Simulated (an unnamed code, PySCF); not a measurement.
Species: PH$_{3}$, charge 0, multiplicity 1. SMILES: P
Structure (B3LYP-D3(BJ)/def2-TZVP (unnamed code) minimum search):
```
P
H 1 1.4188
H 1 1.4188 2 93.38
H 1 1.4188 2 93.38 3 93.59
```
Charge 0, spin multiplicity 1.

BP86/def2-SVP beside other levels, property by property. Terms: LANL2DZ with its own core potentials from Na on; atomisation electronic, to ground-state atoms; non-relativistic; open shells spin-unrestricted; spin-orbit terms left out; valence correlation only; no dispersion term unless named; six Cartesian d functions in 6-31G* and its kin unless marked 5d. CBS marks a two-point X^-3 extrapolation of the correlation energy; Hartree-Fock from the larger set. First-principles rows: single points at B3LYP-D3(BJ) geometries (unnamed code), with unscaled harmonic terms from B3LYP/6-31G* at its own minima, enthalpies of formation by atomisation with measured atoms. Sets without +, aug- or the D of def2-TZVPD hold no diffuse functions, which anions need.

Measured values: Active Thermochemical Tables 1.112 (ions: stationary electron), as tabulated in the package chemicals; G2/97 table in ASE (Curtiss et al.); G2/97 table in ASE (Curtiss et al.); NIST CCCBDB, as tabulated in the package chemicals; they hold spin-orbit and core effects, anharmonicity. Coupled cluster (unnamed code) is a level with limits of its own, used here on species with T1 under 0.025 (0.045 for open shells) and stable references: (a) CCSD(T)/CBS(aug-cc-pV(T+d)Z,aug-cc-pV(Q+d)Z); (b) CCSD(T)/CBS(cc-pV(T+d)Z,cc-pV(Q+d)Z).

```csv
property,BP86/def2-SVP (PySCF),PBE/6-31G* (unnamed code),B3LYP/LANL2DZ (unnamed code),B3LYP/6-31G* (unnamed code),to compare with
"H-P bond dissociation enthalpy at 298 K, to [PH2] (PH2) + H atom (kcal/mol)",81.6,79.0,74.6,79.9,83.9 measured
"deprotonation enthalpy (H-P bond) at 298 K, to [PH2-] + H+ (kcal/mol)",382.8,375.7,373.9,378.1,366.7 coupled cluster (a)
size of the dipole moment (D),0.91,1.11,1.35,0.97,0.58 measured
"proton affinity at P (heteroatom site), enthalpy at 298 K, to [PH4+] (kcal/mol)",185.1,184.5,182.8,186.6,187.5 coupled cluster (b)
atomisation energy (kcal/mol),246.3,235.1,219.7,239.3,242.2 coupled cluster (a)
enthalpy of formation at 298 K (kcal/mol),-2.7,8.5,23.9,4.3,1.3 measured
```

As the rows show:
- H-P bond dissociation enthalpy at 298 K, to [PH2] (PH2) + H atom: BP86/def2-SVP lies 2.3 kcal/mol below the measured value.
- deprotonation enthalpy (H-P bond) at 298 K, to [PH2-] + H+: BP86/def2-SVP lies 16.1 kcal/mol above coupled cluster.
- size of the dipole moment: BP86/def2-SVP lies 0.33 D above the measured value.
- proton affinity at P (heteroatom site), enthalpy at 298 K, to [PH4+]: BP86/def2-SVP lies 2.4 kcal/mol below coupled cluster.
- atomisation energy: BP86/def2-SVP lies 4.1 kcal/mol above coupled cluster.
- enthalpy of formation at 298 K: BP86/def2-SVP lies 4.0 kcal/mol below the measured value.

The properties are those with a value to compare with, at most eight drawn at random. No case is left out for the size of its miss. Left out are saddle points of the reference geometry, anions that the best level run finds unbound, excited spin states, species near biochemistry, cases with under five habitual levels, runs that failed or whose electronic state is in doubt, and table entries that another table contradicts.
